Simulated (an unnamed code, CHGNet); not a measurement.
# Ladder of methods for the equilibrium volume per atom of rhombohedral A7 Sb

Reference value: 29.68 Å³/atom (measured, copied from a table, unchecked, extrapolated to 0 K and zero-point effects removed; as tabulated in Lejaeghere et al. (2013), arXiv:1204.2733).

```csv
level (code),value (Å³/atom)
CHGNet 0.3.0 (CHGNet),30.28
LDA (unnamed code),29.13
PBE (unnamed code),31.86
PBE-D3(BJ) (unnamed code),?
r²SCAN-D4 (unnamed code),30.81
```

Task: Complete the blanks.

Result: 
- PBE-D3(BJ) (unnamed code), value (Å³/atom): 29.77

Errors against the reference: CHGNet 0.3.0 +2.0 %, LDA -1.9 %, PBE +7.3 %, PBE-D3(BJ) +0.3 %, r²SCAN-D4 +3.8 %.

Nearest, and too close to rank with a margin of 1.0 % (twice that across the reference) picked here for doubts on the reference and the settings: PBE-D3(BJ) (+0.3 %), LDA (-1.9 %). Farthest off: PBE (+7.3 %). Within 4 %: CHGNet 0.3.0, LDA, PBE-D3(BJ), r²SCAN-D4.

LDA, PBE: the cell comes from a level without a dispersion term, which matters for the spacing of layers, chains or molecules. Cutoffs and k meshes differ between the levels. The unnamed code's density-functional and Hartree–Fock values are scalar-relativistic unless marked +SOC, with PAW data made under PBE.

Machine-learned potentials (CHGNet 0.3.0) are trained on DFT data, which may include these solids. CHGNet 0.3.0 nearly loses the A7 distortion: its cell relaxes almost to simple cubic (internal coordinate 0.245, against 0.25 in simple cubic), so its volume is not that of a proper A7 structure.

Differences are worked out from the printed values.
